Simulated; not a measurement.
According to the unnamed program at the HSE06 level (PAW), NaF in the rock salt structure (Fm-3m) relaxes to a = 4.638 Å. Na has 6 nearest neighbours from 2.32 Å (octahedral); F has 6 nearest neighbours from 2.32 Å (octahedral).

It is gapped at this level: 8.47 eV (direct). The valence maximum lies at Γ and the conduction minimum at Γ.

An equation-of-state fit gives a bulk modulus of 49.2 GPa. Bader charges are Na +0.89, F -0.89 e.

Measured, for comparison: gap (eV) 11.70 [temperature not stated; as given in David Koller, Peter Blaha, Fabien Tran, Journal of Physics Condensed Matter (2013), arXiv:1304.4470] against 8.47; a (Å) 4.582 [static lattice; 0 K; as given in Daniel Mejia-Rodriguez, S. B. Trickey, Physical review. B. (2018), arXiv:1807.09216] against 4.638; B₀ (GPa) 53.1 [static lattice; 0 K; as given in Daniel Mejia-Rodriguez, S. B. Trickey, Physical review. B. (2018), arXiv:1807.09216] against 49.2. The calculation is for a static lattice.

Symmetry was held in the HSE06 relaxation. The hybrid was solved on an 8×8×8 k-point mesh and along the band path; its band edges are the extreme levels among these.

Potentials: the later of the program's two PAW sets.
